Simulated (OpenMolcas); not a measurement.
**KT2/6-31G run of CH3F (fluoromethane)**

Aim: energy and gradient of CH3F (fluoromethane). 

The results are computed with OpenMolcas 26.06.

8 further runs of the same task are left out: 8 set aside as unsound or not needed.

## Step 1: Starting point

The species is CH3F (5 atoms), meant as a singlet with charge 0. As SMILES, `CF`. The coordinates come from a PBE0-D4/def2-TZVP relaxation.

Bond lengths: C1–F2 1.376 Å, C1–H3 1.092 Å, C1–H4 1.092 Å, C1–H5 1.092 Å. Angles: F2–C1–H3 109.1°, F2–C1–H4 109.1°, F2–C1–H5 109.1°, H3–C1–H4 109.9°, H3–C1–H5 109.9°, H4–C1–H5 109.9°.

## Step 2: Energy and gradient at KT2/6-31G

struct.xyz

```xyz
5

C     -0.050700     0.032900     0.007800
F      1.094100    -0.710500    -0.168600
H     -0.918700    -0.626900    -0.058000
H     -0.104800     0.796000    -0.772000
H     -0.019800     0.508500     0.990700
```

job.input

```
&GATEWAY
BasLib
$CurrDir
Coord
struct.xyz
Basis
6-31G
Group
NoSym
&SEWARD
&SCF
KSDFT
KT2
Thresholds
1e-07 0.0001 0.0001 0.001
PrOrbitals
1 1
&ALASKA
```

The basis set 6-31G is read from a file made from the Basis Set Exchange's data (not shown).

The run is started by

```console
export MOLCAS_MEM=1860
pymolcas job.input > job.log
```

Q: Predict the results. Wanted: total energy; dipole moment; HOMO energy; LUMO energy; HOMO–LUMO gap; largest force on an atom.

Answer, from the run:

At KT2/6-31G:

| quantity | value |
| --- | --- |
| total energy | -141.63731 Eh |
| dipole moment | 1.91 D |
| HOMO energy | -7.56 eV |
| LUMO energy | 1.99 eV |
| HOMO–LUMO gap | 9.55 eV |
| largest force on an atom | 1.962 eV/Å |

The largest force is 1.96 eV/Å: the shape isn't a stationary point for this species at this level. Experiment gives 1.85 D for the dipole moment (NIST CCCBDB), so the computed value is 0.06 D (3 %) too high.

**Sources of the measured values.**

NIST CCCBDB quotes, for the gas: dipole moment 1.85 D.

Time and hardware: the OpenMolcas run behind this (5 atoms in its input) took 2.5 s on one thread of Arm Neoverse V2. The host was shared with other jobs.
